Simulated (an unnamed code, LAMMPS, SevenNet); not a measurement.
## Bulk modulus of bcc Nb: levels of theory against measurement

Reference value: 173 GPa (measured, 0 K value with the zero-point phonon effect removed; as tabulated in Mejia-Rodriguez and Trickey (2018), arXiv:1807.09216).

```csv
level (code),value (GPa),cell (Å³/atom),error (%)
Lennard-Jones uff-vdw (LAMMPS),1.3,21.09,-99
MEAM library.meam-Nb (LAMMPS),170,17.98,-1.7
SevenNet-0 (SevenNet),174,18.29,+0.6
LDA (unnamed code),191,17.12,+10.4
PBE (unnamed code),169,18.13,-2.3
PBEsol (unnamed code),181,17.51,+4.6
r²SCAN (unnamed code),173,18.02,0.0
HSE06 (unnamed code),180,17.90,+4.0
PBE0 (unnamed code),197,17.98,+13.9
```

Leaving aside Lennard-Jones uff-vdw, MEAM library.meam-Nb, which can be fitted to such values or carry a doubt: Nearest, and too close to rank with a margin of 1.7 % (twice that across the reference) picked here for doubts on the reference and the settings: r²SCAN (0.0 %), SevenNet-0 (+0.6 %), PBE (-2.3 %). Farthest off as run: PBE0 (+13.9 %). Within 5 %: SevenNet-0, PBE, PBEsol, r²SCAN, HSE06. The lowest first-principles rung that does so: DFT without exact exchange (PBE, PBEsol, r²SCAN).

Lennard-Jones uff-vdw: this is a force field's van der Waals term alone, without bonds or charges. Lennard-Jones uff-vdw: pair potentials favour close packing, so symmetry can be all that holds this lattice. Each level is taken at its own relaxed cell. Cutoffs and k meshes differ between the levels: the hybrids (HSE06, PBE0) ran on 14×14×14 k-points, the other density functionals on 24×24×24. Exact exchange converges slowly with the k mesh in metals, and no denser mesh is shown here, so part of the hybrids' errors, PBE0's above all, may come from the mesh. The unnamed code's density-functional and Hartree–Fock values are scalar-relativistic unless marked +SOC, with PAW data made under PBE.

Empirical potentials (MEAM library.meam-Nb) are fitted to chosen data, which need not cover the solid at hand: agreement can be built in, and what lay outside the fit can be far off. Machine-learned potentials (SevenNet-0) are trained on DFT data, which may include these solids.

Differences are worked out from the printed values.

The unnamed code is an electronic-structure program.
